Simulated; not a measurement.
CaCl2 (Pnnm, No. 58) was calculated with PBEsol-D3(BJ) (PAW).

Numerical settings: plane-wave cutoff 520 eV, 8×6×6 k mesh (along the axes of the cell as run), Fermi–Dirac smearing 0.01 eV, scalar-relativistic PAW data made under PBE.

Computed at the level's own relaxed cell.

Q: Predict the equilibrium volume per atom, bulk modulus and band gap.

A: 
- equilibrium volume per atom = 26.05 Å³/atom
- bulk modulus = 29.3 GPa
- band gap = 5.34 eV (direct)

Measured, for comparison: band gap 6.9 eV (temperature not stated, no zero-point or thermal correction; as tabulated in Aguado et al. (1999), arXiv:cond-mat/9901145). Computed (rounded) less measured: band gap -1.56 eV.

Note: the volume lies 7 % below that of the published cell; the bulk modulus comes from volumes at which shape and atoms were relaxed.

Static lattice: no zero-point or thermal effects.

Computing time: around 17 core-minutes (rough).
